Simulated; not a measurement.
According to PBE (plane waves, PAW), CuCl2 in the monoclinic phase (C2/m; Cu on 2a, Cl on 4i) relaxes to a = 8.148 Å, b = 3.285 Å, c = 6.723 Å, β = 116.0°. Cu has 4 nearest neighbours from 2.27 Å (square planar); Cl has 2 nearest neighbours from 2.27 Å (bent). Against the elements it lies at -0.49 eV/atom, with no fitted shifts.

Electronic character: metallic (no gap).

The bulk modulus is 2.3 GPa.

Measured, for comparison: ΔH_f (eV/atom) -0.71 [room temperature; 298 K; as given in Amanda Wang, Ryan Kingsbury, Matthew McDermott et al., Scientific Reports (2021), doi:10.1038/s41598-021-94550-5] against -0.49. The calculation is for a static lattice.

The workflow started from an entry of the Crystallography Open Database (COD). Whether it is the stable phase at ambient conditions was not checked. The PBE relaxation kept the symmetry of its start; whether a distortion lowers the energy is not shown. No spin polarisation was allowed. The volume lies over 15 % above that of the usual cell of this phase: another minimum, or an error of the functional. A crystal of weakly bound chains computed without a dispersion correction: the cell and the soft elastic constants depend strongly on that. Without spin polarisation and U, an open-shell compound can come out a false metal. The references are the lowest solids computed at this level, not always the standard phases (solids in place of the gases).

Potentials: the later of the program's two PAW sets.
